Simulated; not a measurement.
For 1T (CdI2-type) HfSe2, PBE+SOC (PAW) gives:

```
Quantity                          Value
------------------------------  -------
equilibrium lattice constant a  3.770 Å
c axis length                   7.023 Å
band gap                        0.38 eV
```

Q: What does HSE06-D3(BJ) (plane waves, PAW) give for the same quantities?

A: 
- lattice constant a: 3.705 Å (decreases by 1.7 %)
- lattice parameter c: 5.983 Å (shrinks by 15 %)
- band gap: 0.81 eV (increases by 0.43 eV)

For comparison: lattice constant a 3.748 Å (measured, temperature not stated, no zero-point or thermal correction; as tabulated in Björkman (2014), arXiv:1406.2436); lattice parameter c 6.153 Å (measured, temperature not stated, zero-point anharmonic expansion removed (computed with revB86b-DF2); no thermal correction; as tabulated in Björkman (2014), arXiv:1406.2436); band gap 1.1 eV (measured, temperature not stated, not corrected to a static lattice; as tabulated in Das et al. (2018), arXiv:1807.05623).

Changes are worked out from the printed values.

Unless a cell is named, each level is at its own relaxed cell (PBE+SOC 28.82, HSE06-D3(BJ) 23.71 Å³/atom).

Levels without +SOC leave out spin–orbit coupling, which shifts energies and cells of such heavy elements.

Spin–orbit coupling is included only where a level's name says +SOC; with heavier elements it mostly lowers gaps and can invert bands. Density-functional gaps are differences of (generalised) Kohn–Sham levels.

Caveats: for a layered or molecular solid the relaxed cell lies over 5 % above the published volume, where the minimum can be shallow (PBE+SOC); the cell comes from a level without a dispersion term, which matters for the spacing of layers, chains or molecules (PBE+SOC). The program's density-functional and Hartree–Fock values are scalar-relativistic unless marked +SOC, with PAW data made under PBE.
